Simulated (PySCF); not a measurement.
# CH3N (methanimine) at SVWN5/cc-pVTZ

Aim: the vertical ionisation energy of CH3N (methanimine) at SVWN5/cc-pVTZ, from 2 runs. 

The calculation is run with PySCF 2.14.0.

2 further runs of the same task are left out: 2 set aside as unsound or not needed.

**Measured values to compare with.**

NIST CCCBDB quotes, for the gas: dipole moment 2 D.

The results are compared with them further down.

## (1) The system as given

CH3N has 5 atoms, charge 0, and is taken as a singlet. As SMILES, `C=N`. The coordinates come from a PBE0-D4/def2-TZVP relaxation.

Bond lengths: C1–N2 1.261 Å, C1–H3 1.096 Å, C1–H4 1.092 Å, N2–H5 1.021 Å. Angles: C1–N2–H5 111.0°, N2–C1–H3 124.9°, N2–C1–H4 118.8°, H3–C1–H4 116.3°.

## (2) The energy at SVWN5/cc-pVTZ

Input file calc.py:

```python
# C=N
from pyscf import gto, dft

mol = gto.M(
    atom='''
C     -0.037200    -0.386500     0.038000
N      0.623200     0.654300    -0.225900
H     -1.090200    -0.400600     0.342700
H      0.457500    -1.356900    -0.036200
H      0.046700     1.489800    -0.118600
''',
    basis='cc-pvtz',
    verbose=3,
    max_memory=1860,
    charge=0,
)

mf = dft.RKS(mol, xc='svwn')
mf.grids.level = 5
mf.conv_tol = 1e-10
mf.kernel()
if not mf.converged:
    mf = mf.newton().run(mf.mo_coeff, mf.mo_occ)

e_final = mf.e_tot
print('Final energy', e_final)
```

Started as:

```bash
$ OMP_NUM_THREADS=1 python calc.py
```

What it wrote:

```text
converged SCF energy = -93.835052660678
Final energy -93.83505266067804
```

Wall time 4.8 s (1 thread of Intel Xeon Platinum 8488C (Sapphire Rapids), shared host); peak memory 0.34 GiB.

## (3) The doublet cation, same level

Input file start.xyz:

```xyz
5
CH3N
C     -0.037200    -0.386500     0.038000
N      0.623200     0.654300    -0.225900
H     -1.090200    -0.400600     0.342700
H      0.457500    -1.356900    -0.036200
H      0.046700     1.489800    -0.118600
```

Input file input.py:

```python
from pyscf import gto, dft

mol = gto.M(
    atom='start.xyz',
    verbose=4,
    max_memory=1860,
    spin=1,
    charge=1,
    basis='cc-pvtz',
)

ks = dft.UKS(mol)
ks.xc = 'svwn'
ks.grids.level = 5
ks.conv_tol = 1e-10
ks.kernel()
if not ks.converged:
    ks = ks.newton().run(ks.mo_coeff, ks.mo_occ)

etot = ks.e_tot
print('E = %.10f Eh' % etot)
```

Started as:

```bash
$ OMP_NUM_THREADS=1 python input.py
```

What it wrote:

```text
PySCF version 2.14.0

[INPUT] num. atoms = 5
[INPUT] num. electrons = 15
[INPUT] charge = 1
[INPUT] spin (= nelec alpha-beta = 2S) = 1
[INPUT] symmetry False subgroup None
[INPUT] Mole.unit = angstrom
[INPUT] Symbol           X                Y                Z      unit          X                Y                Z       unit  Magmom
[INPUT]  1 C     -0.037200000000  -0.386500000000   0.038000000000 AA   -0.070297811834  -0.730379147144   0.071809592733 Bohr   0.0
[INPUT]  2 N      0.623200000000   0.654300000000  -0.225900000000 AA    1.177677320829   1.236447803303  -0.426889131539 Bohr   0.0
[INPUT]  3 H     -1.090200000000  -0.400600000000   0.342700000000 AA   -2.060179421001  -0.757024285501   0.647609142888 Bohr   0.0
[INPUT]  4 H      0.457500000000  -1.356900000000  -0.036200000000 AA    0.864549701989  -2.564169378422  -0.068408085709 Bohr   0.0
[INPUT]  5 H      0.046700000000   1.489800000000  -0.118600000000 AA    0.088250210017   2.815313980377  -0.224121518373 Bohr   0.0

nuclear repulsion = 33.0519172009663
number of shells = 36
number of NR pGTOs = 132
number of NR cGTOs = 102
basis = cc-pvtz
ecp = {}

[... 81 lines left out ...]
converged SCF energy = -93.446620727356  <S^2> = 0.75510812  2S+1 = 2.0051016
E = -93.4466207274 Eh
```

Wall time 9.3 s (1 thread of Intel Xeon Platinum 8488C (Sapphire Rapids), shared host); peak memory 0.34 GiB.

## (4) Summary of results

At SVWN5/cc-pVTZ:

```
                                          quantity         value
                        singlet CH3N: total energy  -93.83505 Eh
                       singlet CH3N: dipole moment        1.90 D
                         singlet CH3N: HOMO energy      -6.19 eV
                         singlet CH3N: LUMO energy      -1.78 eV
                       singlet CH3N: HOMO–LUMO gap       4.41 eV
                      doublet cation: total energy  -93.44662 Eh
doublet cation: HOMO energy (highest over α and β)     -16.58 eV
 doublet cation: LUMO energy (lowest over α and β)     -14.95 eV
                              doublet cation: ⟨S²⟩         0.755
vertical ionisation energy (to the doublet cation)     10.570 eV
```

In words: The vertical ionisation energy comes to 10.57 eV (1020 kJ/mol). The negative HOMO energy of the first species, 6.19 eV, lies 4.38 eV below that difference. Mulliken charges (singlet CH3N) run from -0.21 on N2 to +0.15 on H5; they depend strongly on the basis. At SVWN5/cc-pVTZ: The measured dipole moment is 2.00 D (NIST CCCBDB); the computed value is 0.10 D (5 %) too low. Mulliken charges (doublet cation) run from +0.08 on C1 to +0.26 on H5; they depend strongly on the basis.
